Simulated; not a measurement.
# The oxygen atom (triplet): density functionals in def2-TZVPP

What do functionals of several rungs give for the oxygen atom (triplet)?

The runs use an electronic-structure code, Gaussian basis; def2-TZVPP, all electrons in the functionals, frozen cores in the correlation of double hybrids and RPA.

To be run: SPW92, PBE, BLYP, revPBE, r2SCAN, B97M-V, PBE0, B3LYP, r2SCANh, r2SCAN0, BHLYP, CAM-B3LYP, wB97X-V, wB97M-V, HSE06, B2PLYP, PBE-QIDH, RPA-PBE.

**1. The atom**

A free atom, in its lowest state of this spin that the program finds.

1 atom, charge 0, spin multiplicity 3.

No dispersion term is added; B97M-V, wB97X-V, wB97M-V hold VV10 nonlocal correlation. B3LYP takes the VWN-RPA correlation. HSE06 is the plane-wave form.

**2. SPW92 (unrestricted)**

The input, in.yaml:

```yaml
crystal:
  periodic: [false, false, false]
  atoms:
    - {symbol: O, position_ang: [0.000000, 0.000000, 0.000000]}
basis:
  gaussian: {orbitals: def2-TZVPP}
magnetization: {spin_polarized: true, initial_magnetization: 2}
hamiltonian: {xc: {name: SPW92}}
```

The run is started by

```bash
dft run in.yaml --threads 1 --pin off --events-out ev --progress --plain --max-ram 2393MiB
```

The program printed:

```text
Functional definition: SPW92
  name "SPW92"
  cite "Dirac, Proc. Camb. Phil. Soc. 26, 376 (1930) doi:10.1017/S0305004100016108"
  cite "Slater, Phys. Rev. 81, 385 (1951) doi:10.1103/PhysRev.81.385"
  cite "Perdew & Wang, Phys. Rev. B 45, 13244 (1992) doi:10.1103/PhysRevB.45.13244"
  exchange = slater_x
  correlation = pw_c
151 factors; their error is unknown
mean field evaluation 1: about -2027.6211 eV, gradient 9.3e0 eV
mean field evaluation 2: about -2027.6033 eV, gradient 9.2e0 eV
mean field evaluation 4: about -2027.8739 eV, gradient 2.2e-2 eV
mean field evaluation 8: about -2027.8720 eV, gradient 4.7e-5 eV
mean field evaluation 16: about -2027.8720 eV, gradient 7.0e-4 eV
mean field -2027.87196887 eV, -74.5229203148 hartree, gradient 4.7e-5 eV, S^2 2.003263; 2 other end points of the search recorded, 0 dependent functions left out
reference -2027.87198096 eV, -74.5229207593 hartree; 5, 3 occupied and 26, 28 virtual orbitals, 151 factors
Total energy: -2027.87198096 eV, -74.5229207593 hartree
```

Run time: 0.21 s. Hardware: 1 thread of Arm Neoverse V1, shared host.

From the report: ⟨S²⟩ of the determinant 2.003 (pure triplet: 2.00).

**3. PBE (unrestricted)**

Changes to in.yaml since step 2:

```diff
@@ -7,2 +7,3 @@
 magnetization: {spin_polarized: true, initial_magnetization: 2}
-hamiltonian: {xc: {name: SPW92}}
+hamiltonian: {xc: {name: PBE}}
+output: {orbitals: {seedname: orbitals}}
```

The command is unchanged.

The program printed:

```text
Functional definition: PBE
  name "PBE"
  cite "Perdew, Burke & Ernzerhof, Phys. Rev. Lett. 77, 3865 (1996) doi:10.1103/PhysRevLett.77.3865"
  parent pbe
  parameter kappa = 0.804
  parameter beta = 0.06672455060314922
  exchange = pbe_x(kappa = kappa, mu = beta*pi^2/3)
  correlation = pbe_c(beta = beta)
151 factors; their error is unknown
mean field evaluation 1: about -2040.8264 eV, gradient 1.0e1 eV
mean field evaluation 2: about -2040.8355 eV, gradient 9.2e0 eV
mean field evaluation 4: about -2041.1190 eV, gradient 2.6e-2 eV
mean field evaluation 8: about -2041.1171 eV, gradient 7.3e-4 eV
mean field evaluation 16: about -2041.1171 eV, gradient 2.7e-5 eV
mean field evaluation 32: about -2041.1171 eV, gradient 1.8e-5 eV
mean field -2041.11713282 eV, -75.0096711124 hartree, gradient 5.6e-5 eV, S^2 2.002783; 2 other end points of the search recorded, 0 dependent functions left out
reference -2041.11714629 eV, -75.0096716071 hartree; 5, 3 occupied and 26, 28 virtual orbitals, 151 factors
Total energy: -2041.11714629 eV, -75.0096716071 hartree
```

Wall time 0.39 s (1 thread of Arm Neoverse V1, shared host).

From the report: ⟨S²⟩ of the determinant 2.003 (pure triplet: 2.00).

**4. BLYP (unrestricted)**

Changes to in.yaml since step 3:

```diff
@@ -7,3 +7,2 @@
 magnetization: {spin_polarized: true, initial_magnetization: 2}
-hamiltonian: {xc: {name: PBE}}
-output: {orbitals: {seedname: orbitals}}
+hamiltonian: {xc: {name: BLYP}}
```

The command is unchanged.

The program printed:

```text
Functional definition: BLYP
  name "BLYP"
  cite "Becke, Phys. Rev. A 38, 3098 (1988) doi:10.1103/PhysRevA.38.3098"
  cite "Lee, Yang & Parr, Phys. Rev. B 37, 785 (1988) doi:10.1103/PhysRevB.37.785"
  parameter beta = 0.0042
  parameter a = 0.04918
  parameter b = 0.132
  parameter c = 0.2533
  parameter d = 0.349
  exchange = b88_x(beta = beta)
  correlation = lyp_c(a = a, b = b, c = c, d = d)
151 factors; their error is unknown
mean field evaluation 1: about -2042.8531 eV, gradient 1.0e1 eV
mean field evaluation 2: about -2042.8080 eV, gradient 1.1e1 eV
mean field evaluation 4: about -2043.1727 eV, gradient 2.4e-2 eV
mean field evaluation 8: about -2043.1707 eV, gradient 8.5e-4 eV
mean field evaluation 16: about -2043.1706 eV, gradient 1.2e-1 eV
mean field evaluation 32: about -2043.1707 eV, gradient 7.9e-4 eV
mean field -2043.17066460 eV, -75.0851370132 hartree, gradient 1.4e-6 eV, S^2 2.002888; 2 other end points of the search recorded, 0 dependent functions left out
reference -2043.17081737 eV, -75.0851426275 hartree; 5, 3 occupied and 26, 28 virtual orbitals, 151 factors
Total energy: -2043.17081737 eV, -75.0851426275 hartree
```

Run time: 0.39 s. Hardware: 1 thread of Arm Neoverse V1, shared host.

From the report: ⟨S²⟩ of the determinant 2.003 (pure triplet: 2.00).

**5. revPBE (unrestricted)**

Changes to in.yaml since step 4:

```diff
@@ -7,2 +7,2 @@
 magnetization: {spin_polarized: true, initial_magnetization: 2}
-hamiltonian: {xc: {name: BLYP}}
+hamiltonian: {xc: {name: revPBE}}
```

Same command.

The program printed:

```text
Functional definition: revPBE
  name "revPBE"
  cite "Zhang & Yang, Phys. Rev. Lett. 80, 890 (1998) doi:10.1103/PhysRevLett.80.890"
  cite "Perdew, Burke & Ernzerhof, Phys. Rev. Lett. 77, 3865 (1996) doi:10.1103/PhysRevLett.77.3865"
  parameter kappa = 1.245
  parameter beta = 0.06672455060314922
  exchange = pbe_x(kappa = kappa, mu = beta*pi^2/3)
  correlation = pbe_c(beta = beta)
151 factors; their error is unknown
mean field evaluation 1: about -2042.5071 eV, gradient 9.8e0 eV
mean field evaluation 2: about -2042.5306 eV, gradient 8.8e0 eV
mean field evaluation 4: about -2042.7932 eV, gradient 2.8e-2 eV
mean field evaluation 8: about -2042.7912 eV, gradient 7.6e-4 eV
mean field evaluation 16: about -2042.7912 eV, gradient 2.8e-5 eV
mean field -2042.79121269 eV, -75.0711924128 hartree, gradient 3.5e-5 eV, S^2 2.002964; 1 other end points of the search recorded, 0 dependent functions left out
reference -2042.79122928 eV, -75.0711930226 hartree; 5, 3 occupied and 26, 28 virtual orbitals, 151 factors
Total energy: -2042.79122928 eV, -75.0711930226 hartree
```

Run time: 0.33 s. Hardware: 1 thread of Arm Neoverse V1, shared host.

From the report: ⟨S²⟩ of the determinant 2.003 (pure triplet: 2.00).

**6. r2SCAN (unrestricted)**

Changes to in.yaml since step 5:

```diff
@@ -7,2 +7,2 @@
 magnetization: {spin_polarized: true, initial_magnetization: 2}
-hamiltonian: {xc: {name: revPBE}}
+hamiltonian: {xc: {name: r2SCAN}}
```

Launched as before.

The program printed:

```text
Functional definition: r2SCAN
  name "r2SCAN"
  cite "Furness, Kaplan, Ning, Perdew & Sun, J. Phys. Chem. Lett. 11, 8208 (2020) doi:10.1021/acs.jpclett.0c02405"
  cite "Furness, Kaplan, Ning, Perdew & Sun, J. Phys. Chem. Lett. 11, 9248 (2020) doi:10.1021/acs.jpclett.0c03077"
  parent r2scan
  parameter k0 = 0.174
  parameter k1 = 0.065
  parameter a1 = 4.9479
  exchange = r2scan_x(k0 = k0, k1 = k1, a1 = a1)
  correlation = r2scan_c
151 factors; their error is unknown
mean field evaluation 1: about -2042.2102 eV, gradient 9.5e0 eV
mean field evaluation 2: about -2042.3302 eV, gradient 6.1e0 eV
mean field evaluation 4: about -2042.4487 eV, gradient 4.1e-2 eV
mean field evaluation 8: about -2042.4490 eV, gradient 2.2e-3 eV
mean field -2042.44895902 eV, -75.0586148225 hartree, gradient 1.7e-5 eV, S^2 2.004911; 0 other end points of the search recorded, 0 dependent functions left out
reference -2042.44896234 eV, -75.0586149444 hartree; 5, 3 occupied and 26, 28 virtual orbitals, 151 factors
Total energy: -2042.44896234 eV, -75.0586149444 hartree
```

Wall time 0.57 s (1 thread of Arm Neoverse V1, shared host).

From the report: ⟨S²⟩ of the determinant 2.005 (pure triplet: 2.00).

**7. B97M-V (unrestricted)**

Changes to in.yaml since step 6:

```diff
@@ -7,2 +7,2 @@
 magnetization: {spin_polarized: true, initial_magnetization: 2}
-hamiltonian: {xc: {name: r2SCAN}}
+hamiltonian: {xc: {name: B97M-V}}
```

The command is unchanged.

The program printed (excerpt; [...] marks lines left out):

```text
Functional definition: B97M-V
  name "B97M-V"
  cite "Mardirossian & Head-Gordon, J. Chem. Phys. 142, 074111 (2015) doi:10.1063/1.4907719"
  cite "Becke, J. Chem. Phys. 107, 8554 (1997) doi:10.1063/1.475007"
  cite "Vydrov & Van Voorhis, J. Chem. Phys. 133, 244103 (2010) doi:10.1063/1.3521275"
  # Of w^i u^j: cxij and so on, Table III.
[...]
  gx(w, u) = cx00 + cx01*u + cx02*u^2 + (cx10 + cx11*u)*w
  gss(w, u) = css00 + css02*u^2 + css10*w + (css32*w^3 + css42*w^4)*u^2
  gos(w, u) = cos00 + cos01*u + cos03*u^3 + cos10*w + cos32*w^3*u^2
[...]
      + integral(e_c_pw_mod_opposite_spin*gos(b97_w_opposite, b97_u_opposite)) + vv10(b, c)
151 factors; their error is unknown
[...]
mean field -2042.81397067 eV, -75.0720287529 hartree, gradient 5.6e-5 eV, S^2 2.006252; 0 other end points of the search recorded, 0 dependent functions left out
reference -2042.81398787 eV, -75.0720293851 hartree; 5, 3 occupied and 26, 28 virtual orbitals, 151 factors
Total energy: -2042.81398787 eV, -75.0720293851 hartree
```

Wall time 0.54 s (1 thread of Arm Neoverse V1, shared host).

From the report: ⟨S²⟩ of the determinant 2.006 (pure triplet: 2.00).

**8. PBE0 (unrestricted)**

Changes to in.yaml since step 7:

```diff
@@ -7,2 +7,3 @@
 magnetization: {spin_polarized: true, initial_magnetization: 2}
-hamiltonian: {xc: {name: B97M-V}}
+hamiltonian: {xc: {name: PBE0}}
+output: {orbitals: {seedname: orbitals}}
```

Launched as before.

The program printed:

```text
Functional definition: PBE0
  name "PBE0"
  cite "Adamo & Barone, J. Chem. Phys. 110, 6158 (1999) doi:10.1063/1.478522"
  cite "Perdew, Burke & Ernzerhof, Phys. Rev. Lett. 77, 3865 (1996) doi:10.1103/PhysRevLett.77.3865"
  parent pbe
  parameter a = 0.25
  parameter kappa = 0.804
  parameter beta = 0.06672455060314922
  exchange = (1 - a)*pbe_x(kappa = kappa, mu = beta*pi^2/3) + a*exact_x
  correlation = pbe_c(beta = beta)
151 factors; their error is unknown
mean field evaluation 1: about -2041.2003 eV, gradient 7.6e0 eV
mean field evaluation 2: about -2041.3119 eV, gradient 3.6e0 eV
mean field evaluation 4: about -2041.3541 eV, gradient 5.2e-2 eV
mean field evaluation 8: about -2041.3601 eV, gradient 1.8e-3 eV
mean field -2041.36010041 eV, -75.0186000065 hartree, gradient 1.5e-5 eV, S^2 2.003486; 0 other end points of the search recorded, 0 dependent functions left out
reference -2041.36011009 eV, -75.0186003622 hartree; 5, 3 occupied and 26, 28 virtual orbitals, 151 factors
Total energy: -2041.36011009 eV, -75.0186003622 hartree
```

Run time: 0.18 s. Hardware: 1 thread of Arm Neoverse V1, shared host.

From the report: ⟨S²⟩ of the determinant 2.003 (pure triplet: 2.00).

**9. B3LYP (unrestricted)**

Changes to in.yaml since step 8:

```diff
@@ -7,3 +7,2 @@
 magnetization: {spin_polarized: true, initial_magnetization: 2}
-hamiltonian: {xc: {name: PBE0}}
-output: {orbitals: {seedname: orbitals}}
+hamiltonian: {xc: {name: B3LYP}}
```

The command is unchanged.

The program printed:

```text
Functional definition: B3LYP
  name "B3LYP"
  cite "Stephens, Devlin, Chabalowski & Frisch, J. Phys. Chem. 98, 11623 (1994) doi:10.1021/j100096a001"
  cite "Becke, Phys. Rev. A 38, 3098 (1988) doi:10.1103/PhysRevA.38.3098"
  cite "Lee, Yang & Parr, Phys. Rev. B 37, 785 (1988) doi:10.1103/PhysRevB.37.785"
  cite "Vosko, Wilk & Nusair, Can. J. Phys. 58, 1200 (1980) doi:10.1139/p80-159"
  parameter a0 = 0.2
  parameter ax = 0.72
  parameter ac = 0.81
  exchange = (1 - a0 - ax)*slater_x + ax*b88_x + a0*exact_x
  correlation = (1 - ac)*vwn_rpa_c + ac*lyp_c
151 factors; their error is unknown
mean field evaluation 1: about -2043.2923 eV, gradient 8.1e0 eV
mean field evaluation 2: about -2043.3840 eV, gradient 5.2e0 eV
mean field evaluation 4: about -2043.4694 eV, gradient 4.3e-2 eV
mean field evaluation 8: about -2043.4736 eV, gradient 1.2e-3 eV
mean field -2043.47362820 eV, -75.0962707203 hartree, gradient 8.3e-6 eV, S^2 2.003434; 0 other end points of the search recorded, 0 dependent functions left out
reference -2043.47373854 eV, -75.0962747752 hartree; 5, 3 occupied and 26, 28 virtual orbitals, 151 factors
Total energy: -2043.47373854 eV, -75.0962747752 hartree
```

Wall time 0.21 s (1 thread of Arm Neoverse V1, shared host).

From the report: ⟨S²⟩ of the determinant 2.003 (pure triplet: 2.00).

**10. r2SCANh (unrestricted)**

Changes to in.yaml since step 9:

```diff
@@ -7,2 +7,2 @@
 magnetization: {spin_polarized: true, initial_magnetization: 2}
-hamiltonian: {xc: {name: B3LYP}}
+hamiltonian: {xc: {name: r2SCANh}}
```

Launched as before.

The program printed:

```text
Functional definition: r2SCANh
  name "r2SCANh"
  cite "Bursch, Neugebauer, Ehlert & Grimme, J. Chem. Phys. 156, 134105 (2022) doi:10.1063/5.0086040"
  cite "Furness, Kaplan, Ning, Perdew & Sun, J. Phys. Chem. Lett. 11, 8208 (2020) doi:10.1021/acs.jpclett.0c02405"
  cite "Furness, Kaplan, Ning, Perdew & Sun, J. Phys. Chem. Lett. 11, 9248 (2020) doi:10.1021/acs.jpclett.0c03077"
  parent r2scan
  parameter a = 0.1
  parameter k0 = 0.174
  parameter k1 = 0.065
  parameter a1 = 4.9479
  exchange = (1 - a)*r2scan_x(k0 = k0, k1 = k1, a1 = a1) + a*exact_x
  correlation = r2scan_c
151 factors; their error is unknown
mean field evaluation 1: about -2042.2265 eV, gradient 8.7e0 eV
mean field evaluation 2: about -2042.3571 eV, gradient 4.5e0 eV
mean field evaluation 4: about -2042.4201 eV, gradient 5.1e-2 eV
mean field evaluation 8: about -2042.4233 eV, gradient 2.2e-4 eV
mean field -2042.42330273 eV, -75.0576719711 hartree, gradient 2.0e-5 eV, S^2 2.005043; 0 other end points of the search recorded, 0 dependent functions left out
reference -2042.42330577 eV, -75.0576720827 hartree; 5, 3 occupied and 26, 28 virtual orbitals, 151 factors
Total energy: -2042.42330577 eV, -75.0576720827 hartree
```

Wall time 0.57 s (1 thread of Arm Neoverse V1, shared host).

From the report: ⟨S²⟩ of the determinant 2.005 (pure triplet: 2.00).

**11. r2SCAN0 (unrestricted)**

Changes to in.yaml since step 10:

```diff
@@ -7,2 +7,2 @@
 magnetization: {spin_polarized: true, initial_magnetization: 2}
-hamiltonian: {xc: {name: r2SCANh}}
+hamiltonian: {xc: {name: r2SCAN0}}
```

Launched as before.

The program printed:

```text
Functional definition: r2SCAN0
  name "r2SCAN0"
  cite "Bursch, Neugebauer, Ehlert & Grimme, J. Chem. Phys. 156, 134105 (2022) doi:10.1063/5.0086040"
  cite "Furness, Kaplan, Ning, Perdew & Sun, J. Phys. Chem. Lett. 11, 8208 (2020) doi:10.1021/acs.jpclett.0c02405"
  cite "Furness, Kaplan, Ning, Perdew & Sun, J. Phys. Chem. Lett. 11, 9248 (2020) doi:10.1021/acs.jpclett.0c03077"
  parent r2scan
  parameter a = 0.25
  parameter k0 = 0.174
  parameter k1 = 0.065
  parameter a1 = 4.9479
  exchange = (1 - a)*r2scan_x(k0 = k0, k1 = k1, a1 = a1) + a*exact_x
  correlation = r2scan_c
151 factors; their error is unknown
mean field evaluation 1: about -2042.2272 eV, gradient 7.9e0 eV
mean field evaluation 2: about -2042.3569 eV, gradient 2.6e0 eV
mean field evaluation 4: about -2042.3798 eV, gradient 7.5e-2 eV
mean field evaluation 8: about -2042.3875 eV, gradient 3.5e-4 eV
mean field -2042.38750317 eV, -75.0563563614 hartree, gradient 4.2e-5 eV, S^2 2.005242; 0 other end points of the search recorded, 0 dependent functions left out
reference -2042.38750578 eV, -75.0563564575 hartree; 5, 3 occupied and 26, 28 virtual orbitals, 151 factors
Total energy: -2042.38750578 eV, -75.0563564575 hartree
```

Run time: 0.54 s. Hardware: 1 thread of Arm Neoverse V1, shared host.

From the report: ⟨S²⟩ of the determinant 2.005 (pure triplet: 2.00).

**12. BHLYP (unrestricted)**

Changes to in.yaml since step 11:

```diff
@@ -7,2 +7,2 @@
 magnetization: {spin_polarized: true, initial_magnetization: 2}
-hamiltonian: {xc: {name: r2SCAN0}}
+hamiltonian: {xc: {name: BHLYP}}
```

Launched as before.

The program printed:

```text
Functional definition: BHLYP
  name "BHLYP"
  cite "Becke, J. Chem. Phys. 98, 1372 (1993) doi:10.1063/1.464304"
  cite "Becke, Phys. Rev. A 38, 3098 (1988) doi:10.1103/PhysRevA.38.3098"
  cite "Lee, Yang & Parr, Phys. Rev. B 37, 785 (1988) doi:10.1103/PhysRevB.37.785"
  parameter a = 0.5
  exchange = (1 - a)*b88_x + a*exact_x
  correlation = lyp_c
177 factors; their error is unknown
mean field evaluation 1: about -2042.8192 eV, gradient 6.5e0 eV
mean field evaluation 2: about -2042.9291 eV, gradient 1.3e0 eV
mean field evaluation 4: about -2042.9383 eV, gradient 1.2e-1 eV
mean field evaluation 8: about -2042.9525 eV, gradient 1.5e-3 eV
mean field -2042.95245488 eV, -75.0771179539 hartree, gradient 4.1e-6 eV, S^2 2.004422; 0 other end points of the search recorded, 0 dependent functions left out
reference -2042.95252760 eV, -75.0771206263 hartree; 5, 3 occupied and 26, 28 virtual orbitals, 177 factors
Total energy: -2042.95252760 eV, -75.0771206263 hartree
```

Run time: 0.18 s. Hardware: 1 thread of Arm Neoverse V1, shared host.

From the report: ⟨S²⟩ of the determinant 2.004 (pure triplet: 2.00).

**13. CAM-B3LYP (unrestricted)**

Changes to in.yaml since step 12:

```diff
@@ -7,2 +7,2 @@
 magnetization: {spin_polarized: true, initial_magnetization: 2}
-hamiltonian: {xc: {name: BHLYP}}
+hamiltonian: {xc: {name: CAM-B3LYP}}
```

The command is unchanged.

The program printed (excerpt; [...] marks lines left out):

```text
Functional definition: CAM-B3LYP
  name "CAM-B3LYP"
  cite "Yanai, Tew & Handy, Chem. Phys. Lett. 393, 51 (2004) doi:10.1016/j.cplett.2004.06.011"
  cite "Iikura, Tsuneda, Yanai & Hirao, J. Chem. Phys. 115, 3540 (2001) doi:10.1063/1.1383587"
  cite "Becke, Phys. Rev. A 38, 3098 (1988) doi:10.1103/PhysRevA.38.3098"
  cite "Lee, Yang & Parr, Phys. Rev. B 37, 785 (1988) doi:10.1103/PhysRevB.37.785"
  cite "Vosko, Wilk & Nusair, Can. J. Phys. 58, 1200 (1980) doi:10.1139/p80-159"
[...]
  # Exact exchange under (alpha + beta erf(omega r))/r, Becke's under what is left of 1/r.
[...]
151 factors; their error is unknown
30 factors; integrals over basis functions are off by at most 8.8e-5 eV
[...]
mean field -2042.84727969 eV, -75.0732528371 hartree, gradient 1.6e-5 eV, S^2 2.003419; 0 other end points of the search recorded, 0 dependent functions left out
reference -2042.84733343 eV, -75.0732548118 hartree; 5, 3 occupied and 26, 28 virtual orbitals, 151 factors
Total energy: -2042.84733343 eV, -75.0732548118 hartree
```

Wall time 0.24 s (1 thread of Arm Neoverse V1, shared host).

From the report: ⟨S²⟩ of the determinant 2.003 (pure triplet: 2.00).

**14. wB97X-V (unrestricted)**

Changes to in.yaml since step 13:

```diff
@@ -7,2 +7,2 @@
 magnetization: {spin_polarized: true, initial_magnetization: 2}
-hamiltonian: {xc: {name: CAM-B3LYP}}
+hamiltonian: {xc: {name: wB97X-V}}
```

The command is unchanged.

The program printed (excerpt; [...] marks lines left out):

```text
Functional definition: wB97X-V
  name "wB97X-V"
  cite "Mardirossian & Head-Gordon, Phys. Chem. Chem. Phys. 16, 9904 (2014) doi:10.1039/C3CP54374A"
  cite "Becke, J. Chem. Phys. 107, 8554 (1997) doi:10.1063/1.475007"
  cite "Vydrov & Van Voorhis, J. Chem. Phys. 133, 244103 (2010) doi:10.1063/1.3521275"
[...]
      + integral(e_c_pw_opposite_spin*poly(b97_u_opposite, cos0, cos1)) + vv10(b, c)
151 factors; their error is unknown
27 factors; integrals over basis functions are off by at most 2.2e-4 eV
[...]
mean field -2042.71609988 eV, -75.0684320678 hartree, gradient 4.9e-5 eV, S^2 2.003578; 0 other end points of the search recorded, 0 dependent functions left out
reference -2042.71609972 eV, -75.0684320619 hartree; 5, 3 occupied and 26, 28 virtual orbitals, 151 factors
Total energy: -2042.71609972 eV, -75.0684320619 hartree
```

It took 0.57 s on 1 thread of Arm Neoverse V1, shared host.

From the report: ⟨S²⟩ of the determinant 2.004 (pure triplet: 2.00).

**15. wB97M-V (unrestricted)**

Changes to in.yaml since step 14:

```diff
@@ -7,2 +7,3 @@
 magnetization: {spin_polarized: true, initial_magnetization: 2}
-hamiltonian: {xc: {name: wB97X-V}}
+hamiltonian: {xc: {name: wB97M-V}}
+output: {orbitals: {seedname: orbitals}}
```

Same command.

The program printed (excerpt; [...] marks lines left out):

```text
Functional definition: wB97M-V
  name "wB97M-V"
  cite "Mardirossian & Head-Gordon, J. Chem. Phys. 144, 214110 (2016) doi:10.1063/1.4952647"
  cite "Becke, J. Chem. Phys. 107, 8554 (1997) doi:10.1063/1.475007"
  cite "Vydrov & Van Voorhis, J. Chem. Phys. 133, 244103 (2010) doi:10.1063/1.3521275"
  # Of w^i u^j: cxij and so on, Table III.
[...]
  gx(w, u) = 1 - cx + cx01*u + cx10*w
  gss(w, u) = css00 + css04*u^4 + css10*w + css20*w^2 + css43*w^4*u^3
  gos(w, u) = cos00 + cos10*w + (cos20 + cos21*u)*w^2 + (cos60 + cos61*u)*w^6
[...]
      + integral(e_c_pw_mod_opposite_spin*gos(b97_w_opposite, b97_u_opposite)) + vv10(b, c)
151 factors; their error is unknown
27 factors; integrals over basis functions are off by at most 2.2e-4 eV
[...]
mean field -2042.95388119 eV, -75.0771703700 hartree, gradient 4.5e-5 eV, S^2 2.003908; 0 other end points of the search recorded, 0 dependent functions left out
reference -2042.95389428 eV, -75.0771708509 hartree; 5, 3 occupied and 26, 28 virtual orbitals, 151 factors
Total energy: -2042.95389428 eV, -75.0771708509 hartree
```

It took 0.57 s on 1 thread of Arm Neoverse V1, shared host.

From the report: ⟨S²⟩ of the determinant 2.004 (pure triplet: 2.00).

(Part 1 of 2 ends here.)
